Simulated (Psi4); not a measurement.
# C3H6O (propionaldehyde) at M06-L/cc-pVDZ

Aim: the vertical singlet–triplet gap of C3H6O (propionaldehyde) at M06-L/cc-pVDZ, from 2 runs. 

The calculation is run with Psi4 1.11.

4 further runs of the same task are left out: 4 set aside as unsound or not needed. Runs told in other sessions of the task aren't counted.

**What is known from experiment.**

Propanal, $\mathrm{C_3H_6O}$: measurements on the syn conformer, with gauche for comparison

Millimetre and submillimetre spectroscopy of commercial propanal vapour at about 2 Pa gives the rotational constants of both conformers. For syn, the lower in energy, the vibrational ground state has $A = 16669.62642 \pm 0.00015$, $B = 5893.503711 \pm 0.000049$ and $C = 4598.982111 \pm 0.000048$ MHz, in Watson's A reduction and with one-standard-deviation uncertainties [1]. For gauche, the constants are $A = 26250.664 \pm 0.015$, $B = 4314.9205 \pm 0.0012$ and $C = 4148.0185 \pm 0.0012$ MHz; these are means over the two ground-state substates, fitted in the S reduction [1]. Zero-point motion separates all these constants from those of a static equilibrium geometry by far more than the fit uncertainties, typically by something of the order of 1%.

Stark-effect measurements, quoted from earlier work, give syn dipole components of 1.71 D along the $a$ axis and 1.85 D along $b$; the $c$ component vanishes by the $C_S$ symmetry [1]. The $a$ component of gauche, also an earlier result, is $2.645 \pm 0.005$ D [1]. Each component refers to the principal axes of its own conformer, so the two $a$ values are not rival measurements of one quantity.

Far-infrared spectroscopy, again earlier work, places the first excited aldehyde torsion of syn $135.1\ \mathrm{cm^{-1}}$ above the ground state, and the first excited methyl torsion at $219.9\ \mathrm{cm^{-1}}$ [1]. The methyl-torsion assignments of syn and gauche were interchanged between one earlier study and another [1].

Reflection-absorption infrared spectroscopy of propanal ice exposed to hydrogen atoms at 10 K, followed through an annealing series, shows a band at $860\ \mathrm{cm^{-1}}$ assigned to the $\mathrm{CH_3}$ rocking mode of propanal [2]. This value belongs to the condensed phase, not to the free molecule.

Sources

[1] "Millimeter and Submillimeter Wave Spectroscopy of Propanal" (2017, arXiv:1707.02148)
[2] "Formation of interstellar propanal and 1-propanol ice: a pathway involving solid-state CO hydrogenation" (2019, arXiv:1905.07801)

This is context; the session makes no direct comparison.

### Step 1. Starting point

The species is C3H6O (10 atoms), meant as a singlet with charge 0. SMILES: `CCC=O`. The shape is that of a PBE0-D4/def2-TZVP optimisation. This is one conformer, not always the lowest.

Bond lengths: C1–C2 1.524 Å, C2–C3 1.499 Å, C3–O4 1.200 Å, C1–H5 1.091 Å, C1–H6 1.093 Å, C1–H7 1.092 Å, C2–H8 1.091 Å, C2–H9 1.098 Å, C3–H10 1.115 Å. Some angles: C1–C2–C3 111.5°, C2–C3–O4 125.2°, C1–C2–H8 112.1°, C1–C2–H9 109.4°, C3–C2–H8 108.7°, C3–C2–H9 106.9°, C2–C1–H5 110.8°, C2–C1–H6 111.3°, C2–C1–H7 111.1°, C2–C3–H10 114.5°.

### Step 2. Energy and gradient at M06-L/cc-pVDZ

The input, c3h6o.xyz:

```xyz
10
C3H6O
C     -0.707700     0.551310     0.734520
C      0.009990    -0.611320     0.059310
C      0.904630    -0.138160    -1.046290
O      0.876860    -0.536860    -2.177460
H     -1.291210     0.203260     1.587990
H      0.002580     1.297550     1.100060
H     -1.389300     1.048470     0.041120
H     -0.687970    -1.346680    -0.344940
H      0.650120    -1.119310     0.792320
H      1.632020     0.651720    -0.746620
```

The input, c3h6o.py:

```python
import psi4

psi4.set_memory('2200 MB')
psi4.set_num_threads(1)
psi4.set_output_file('output.dat', False)

with open('c3h6o.xyz') as f:
    atoms = ''.join(f.readlines()[2:])
m = psi4.geometry('0 1\n' + atoms + 'symmetry c1\nno_reorient\nno_com')

options = {'basis': 'cc-pVDZ', 'puream': True, 'e_convergence': 1e-09, 'd_convergence': 1e-08, 'scf_type': 'pk', 'dft_radial_points': 99, 'dft_spherical_points': 590}
psi4.set_options(options)

e_tot, wfn = psi4.gradient("m06-l", molecule=m, return_wfn=True)
print('gradient / Eh bohr^-1')
print(e_tot.np.round(6))
print(f'energy = {wfn.energy():.10f} Eh')
```

Run with:

```
$ python c3h6o.py
```

output.dat, cut to the lines that bear on the results:

```text
[...]
  Running in c1 symmetry.
[...]
  Nuclear repulsion =  117.065189229415580
[...]
  Multiplicity = 1
[...]
  Nalpha       = 16
  Nbeta        = 16
[...]
    Number of basis functions: 86
[...]
   @RKS iter   1:  -192.80709403548974   -2.89001e-01   9.00471e-03 ADIIS/DIIS
[...]
   @RKS iter  13:  -193.12807468342160   -5.96856e-13   2.62053e-09 DIIS
[...]
    Orbital Energies [Eh]
    ---------------------
    Doubly Occupied:
       1A    -18.972893     2A    -10.141524     3A    -10.069889
       4A    -10.067208     5A     -1.019885     6A     -0.758566
       7A     -0.628078     8A     -0.536847     9A     -0.444440
      10A     -0.415546    11A     -0.405308    12A     -0.373216
      13A     -0.349366    14A     -0.335018    15A     -0.321098
      16A     -0.213877
[...]
  @RKS Final Energy:  -193.12807468342160
   => Energetics <=
    Nuclear Repulsion Energy =            117.0651892294155800
    One-Electron Energy =                -492.5770837462166014
    Two-Electron Energy =                 209.5033709789704233
    DFT Exchange-Correlation Energy =     -27.1195511455910143
    Empirical Dispersion Energy =           0.0000000000000000
    VV10 Nonlocal Energy =                  0.0000000000000000
    Total Energy =                       -193.1280746834216018
[...]
 Multipole Moments:
 ------------------------------------------------------------------------------------
     Multipole            Electronic (a.u.)      Nuclear  (a.u.)        Total (a.u.)
 ------------------------------------------------------------------------------------
 L = 1.  Multiply by 2.5417464519 to convert [e a0] to [Debye]
 Dipole X            :        -13.7257655           13.5543252           -0.1714403
 Dipole Y            :          9.1865615           -8.9741015            0.2124600
 Dipole Z            :         32.1868056          -31.1890037            0.9978019
 Magnitude           :                                                    1.0344756
[...]
  -Total Gradient:
     Atom            X                  Y                   Z
    ------   -----------------  -----------------  -----------------
       1       -0.002886059593     0.005890033551     0.001920774746
       2        0.000114909491    -0.007371865961    -0.000926916213
       3        0.002662934431     0.000499671991    -0.007459854346
       4        0.000402648828     0.005326617063     0.014267557204
       5        0.002590825213     0.000526542936    -0.003455055424
       6       -0.002487714044    -0.003250797688    -0.001546600354
       7        0.002872583689    -0.002413631478     0.002411952265
       8        0.002697660336     0.003726783432     0.001480629458
       9       -0.001821938033     0.002471347089    -0.002916309283
      10       -0.004142490168    -0.005435161532    -0.003770349310
[...]
```

Standard output:

```text
gradient / Eh bohr^-1
[[-0.002886  0.00589   0.001921]
 [ 0.000115 -0.007372 -0.000927]
 [ 0.002663  0.0005   -0.00746 ]
 [ 0.000403  0.005327  0.014268]
 [ 0.002591  0.000527 -0.003455]
 [-0.002488 -0.003251 -0.001547]
 [ 0.002873 -0.002414  0.002412]
 [ 0.002698  0.003727  0.001481]
 [-0.001822  0.002471 -0.002916]
 [-0.004142 -0.005435 -0.00377 ]]
energy = -193.1280746834 Eh
```

Wall time 44 s (1 thread of AMD EPYC 9R45 (Zen 5), shared host); peak memory 1.4 GiB.

### Step 3. The triplet, same level

The input, job.json:

```json
{
  "schema_name": "qcschema_input",
  "schema_version": 1,
  "molecule": {
    "schema_name": "qcschema_molecule",
    "schema_version": 2,
    "symbols": ["C", "C", "C", "O", "H", "H", "H", "H", "H", "H"],
    "geometry": [-1.33735918, 1.04182491, 1.38804163, 0.01887836, -1.15522737, 0.11207966, 1.70950294, -0.26108456, -1.97720155, 1.65702525, -1.01451837, -4.11480305, -2.44003327, 0.38410573, 3.00086619, 0.00487549, 2.45201413, 2.07881212, -2.6253965, 1.98132115, 0.07770554, -1.30007488, -2.54485638, -0.65184213, 1.22854875, -2.11518935, 1.4972678, 3.08407083, 1.23157231, -1.41090732],
    "molecular_charge": 0,
    "molecular_multiplicity": 3,
    "fix_symmetry": "c1"
  },
  "driver": "gradient",
  "model": {
    "method": "m06-l",
    "basis": "cc-pVDZ"
  },
  "keywords": {
    "reference": "uks",
    "puream": true,
    "e_convergence": 1e-09,
    "d_convergence": 1e-08,
    "scf_type": "pk",
    "dft_radial_points": 99,
    "dft_spherical_points": 590,
    "maxiter": 100,
    "scf_properties": ["DIPOLE", "MAYER_INDICES", "WIBERG_LOWDIN_INDICES"]
  }
}
```

Run with:

```
$ psi4 --qcschema job.json -n 1 --memory 2200MB
```

stdout, cut to the lines that bear on the results:

```text
[...]
  Running in c1 symmetry.
[...]
  Nuclear repulsion =  117.065189277501304
[...]
  Multiplicity = 3
[...]
  Nalpha       = 17
  Nbeta        = 15
[...]
    Number of basis functions: 86
[...]
   @UKS iter   1:  -192.66532634347689   -1.47233e-01   8.78481e-03 DIIS/ADIIS
[...]
   @UKS iter  14:  -192.99083373608022   -2.27374e-12   7.12554e-09 DIIS
[...]
   @S^2 Observed:                2.005995750E+00
[...]
  @UKS Final Energy:  -192.99083373608022
   => Energetics <=
    Nuclear Repulsion Energy =            117.0651892775013039
    One-Electron Energy =                -492.3789877118159666
    Two-Electron Energy =                 209.4479166310043183
    DFT Exchange-Correlation Energy =     -27.1249519327698607
    Empirical Dispersion Energy =           0.0000000000000000
    VV10 Nonlocal Energy =                  0.0000000000000000
    Total Energy =                       -192.9908337360802193
  UHF NO Occupations:
  HONO-2 :   15  A 1.9991639
  HONO-1 :   16  A 1.0000000
[...]
  -Total Gradient:
     Atom            X                  Y                   Z
    ------   -----------------  -----------------  -----------------
       1       -0.001343841177     0.006519131028     0.005047106942
       2        0.001979964572    -0.007296366776    -0.009366105690
       3       -0.012467007023    -0.059021972597    -0.127493581410
       4        0.002530579532     0.048788721783     0.136561789268
       5        0.003884509706     0.002206473520    -0.006221158731
       6       -0.002772168595    -0.002264847265    -0.001096409160
       7        0.002487618508    -0.002619129614     0.002710004160
       8        0.003046072285     0.003085401744     0.001246531021
       9        0.000891968601     0.006519859815    -0.006470707680
      10        0.001767693412     0.004061486916     0.005054976987
[...]
```

Wall time 74 s (1 thread of AMD EPYC 9R45 (Zen 5), shared host); peak memory 1.4 GiB.

### Step 4. What came out

At M06-L/cc-pVDZ:

| quantity | value |
| --- | --- |
| singlet: total energy | -193.12807 Eh |
| singlet: dipole moment | 2.63 D |
| singlet: HOMO energy | -5.82 eV |
| singlet: LUMO energy | -1.26 eV |
| singlet: HOMO–LUMO gap | 4.56 eV |
| singlet: largest force on an atom | 0.783 eV/Å |
| triplet: total energy | -192.99083 Eh |
| triplet: dipole moment | 1.71 D |
| triplet: HOMO energy (highest over α and β) | -2.13 eV |
| triplet: ⟨S²⟩ | 2.006 |
| triplet: largest force on an atom | 7.458 eV/Å |
| vertical energy of the triplet above the singlet | 3.735 eV |

At this shape the triplet lies 3.73 eV (86 kcal/mol) above the singlet. The largest force (singlet) is 0.78 eV/Å: the shape isn't a stationary point for this species at this level.
